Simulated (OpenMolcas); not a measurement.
# S2O (Disulfur monoxide) at HF/ANO-L-VTZP

We compute the energy of S2O (Disulfur monoxide). 

Program for the calculation: OpenMolcas 26.06.

8 further runs of the same task are left out: 8 set aside as unsound or not needed.

### Step 1. The molecule

S2O has 3 atoms, charge 0, and is taken as a singlet. As SMILES, `O=S=S`. The coordinates come from a PBE0-D4/def2-TZVP relaxation.

Bond lengths: O1–S2 1.453 Å, S2–S3 1.880 Å. Angles: O1–S2–S3 117.8°.

### Step 2. The energy at HF/ANO-L-VTZP

File job.inp:

```
&GATEWAY
 Coord
 3
 bohr
 O      0.85345701     2.27526805     0.93195623
 S      0.99989189    -0.38835762     0.28145581
 S     -1.85333000    -1.88691043    -1.21341204
 Basis=ANO-L-VTZP
 Group=NoSym

&SEWARD

&SCF
 Thresholds=1e-09 1e-06 1e-06 1e-05
 PrOrbitals=1 1
```

Started as:

```bash
$ export MOLCAS_MEM=1860
$ pymolcas job.inp > job.log
```

**Question.** What will come out? Wanted: total energy; dipole moment; HOMO energy; LUMO energy; HOMO–LUMO gap.

Computed results:

At HF/ANO-L-VTZP:

| quantity | value |
| --- | --- |
| total energy | -869.94937 Eh |
| dipole moment | 1.81 D |
| HOMO energy | -11.08 eV |
| LUMO energy | -0.73 eV |
| HOMO–LUMO gap | 10.35 eV |

What this shows: The measured dipole moment is 1.47 D (NIST CCCBDB); the computed value is 0.34 D (23 %) too high.

**Sources of the measured values.**

From NIST CCCBDB, for the gas: dipole moment 1.47 D.

Cost: the OpenMolcas run behind this (3 atoms in its input) took 14 s of wall time on one thread of Arm Neoverse V2. The host was shared, so the time is rough.
